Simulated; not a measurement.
# BNHS (quartet): inputs that go wrong at distance B1–S2 = 3.760 Å

2 inputs are run for BNHS (quartet) as typed; the log has to tell whether the result can be used and what must change.

Computed with an electronic-structure code, Gaussian basis. Level: the settings change from run to run.

42 further runs of the same task are left out: 5 for a known fault of the program, 1 for a mislabelled method, 29 that didn't finish, 7 set aside as unsound or not needed.

### 1 What is computed

The geometry derives from a PBE0/def2-TZVP stationary point (not a proven minimum). One bond is set to the value named and the two fragments are kept rigid.

4 atoms, charge 0, spin multiplicity 4.

Atoms are counted from 1 here; the program's logs count them from 0.

Bond lengths: S2–N3 1.651 Å, N3–H4 1.029 Å. Angles: S2–N3–H4 104.0°.

### 2 Attempt 1

The input, in.yaml:

```yaml
crystal:
  periodic: [false, false, false]
  atoms:
    - {symbol: B, position_ang: [0.000000, -1.669024, 2.772058]}
    - {symbol: S, position_ang: [0.000000, 0.658576, -0.180886]}
    - {symbol: N, position_ang: [0.000000, -0.251405, -1.558772]}
    - {symbol: H, position_ang: [0.000000, 0.444406, -2.316963]}
basis:
  gaussian: {orbitals: cc-pVDZ}
magnetization: {spin_polarized: false, initial_magnetization: 3}
correlation: {active_space: {ras: {orbitals: [6, 3, 35], electrons: 12, max_holes: 2, max_particles: 2}, fixed_orbitals: true}}
scf: {lower_state_search: off}
```

On the command line:

```
$ dft run in.yaml --threads 1 --pin off --events-out ev --progress --plain --max-ram 2393MiB
```

What it wrote:

```text
Functional definition: HF
  name "HF"
  cite "Fock, Z. Phys. 61, 126 (1930) doi:10.1007/BF01340294"
  parent pbe
  exchange = exact_x
  correlation = 0
these checks for a lower state are left out or cut short: stability, starts, cluster_reference, orbital_swaps, neighbouring_geometries, increment
507 factors; integrals over basis functions are off by at most 1.2e-3 eV
mean field evaluation 1: about -12978.3531 eV, gradient 1.9e1 eV
mean field evaluation 2: about -12978.4006 eV, gradient 1.9e1 eV
mean field evaluation 4: about -12979.9600 eV, gradient 3.6e0 eV
mean field evaluation 8: about -12980.2301 eV, gradient 1.5e0 eV
mean field evaluation 16: about -12980.3178 eV, gradient 3.6e-4 eV
mean field -12980.31779013 eV, -477.0178804120 hartree, gradient 6.1e-6 eV, S^2 3.750000; 0 other end points of the search recorded, 0 dependent functions left out
reference -12980.31779013 eV, -477.0178804120 hartree; 16, 13 occupied and 35, 38 virtual orbitals, 507 factors
Error: 12 electrons in 44 orbitals form no window around the highest filled level of the reference
```

Wall time 2.5 s (1 thread of AMD EPYC, shared host).

Diagnosis: The run stopped with an error. The electron count of the restricted space is wrong. Cure: count the correlated electrons again.

### 3 Attempt 2

The input, in.yaml:

```yaml
crystal:
  periodic: [false, false, false]
  atoms:
    - {symbol: B, position_ang: [0.000000, -3.153955, 5.238358]}
    - {symbol: S, position_ang: [0.000000, 1.244511, -0.341820]}
    - {symbol: N, position_ang: [0.000000, -0.475080, -2.945611]}
    - {symbol: H, position_ang: [0.000000, 0.839794, -4.378365]}
basis:
  gaussian: {orbitals: cc-pVDZ}
magnetization: {spin_polarized: true, initial_magnetization: 3}
correlation: {method: ccsd_t, electrons: all, diis_vectors: 1}
scf: {lower_state_search: off}
```

Launched as before.

What it wrote (excerpt; [...] marks lines left out):

```text
Functional definition: HF
  name "HF"
  cite "Fock, Z. Phys. 61, 126 (1930) doi:10.1007/BF01340294"
  parent pbe
[...]
511 factors; integrals over basis functions are off by at most 8.9e-4 eV
[...]
mean field -12977.50428191 eV, -476.9144858919 hartree, gradient 1.4e-6 eV, S^2 5.619100; 0 other end points of the search recorded, 0 dependent functions left out
reference -12977.50428191 eV, -476.9144858919 hartree; 16, 13 occupied and 35, 38 virtual orbitals, 511 factors
second order -5.58975565 eV of doubles, -0.00000000 eV of singles
cycle   1  -6.67135223 eV  change    -1.1e0 eV  update   8.2e-2
[...]
cycle  43  -7.31400900 eV  change   -1.1e-5 eV  update   3.3e-5
perturbative correction -0.13751759 eV, -0.0050536783 hartree
Total energy: -12984.95580850 eV, -477.1883244432 hartree
Checks for a lower state left out: stability, starts, cluster_reference, orbital_swaps, neighbouring_geometries, increment
```

Run time: 41 s. Hardware: 1 thread of AMD EPYC, shared host.

**Diagnosis.** The run converged, which proves nothing about the input. The coordinates are scaled by the bohr-ångström factor. The shortest distance is 1.94 Å, against 1.03 Å in the geometry of step 1. Its energy belongs to another geometry. Fix: restore the coordinates in ångström.

### 4 How the runs ended

```tsv
attempt	level	ended	cause	time
1	CISD/cc-pVDZ	stopped by an error	the electron count of the restricted space is wrong	2.5 s
2	CCSD(T) on UHF/cc-pVDZ	converged	the coordinates are scaled by the bohr-ångström factor	41 s
```

1 stopped by an error, 1 converged. The input that converges on a wrong geometry or spin is the dangerous one: no error points at it, so geometry and ⟨S²⟩ have to be checked.
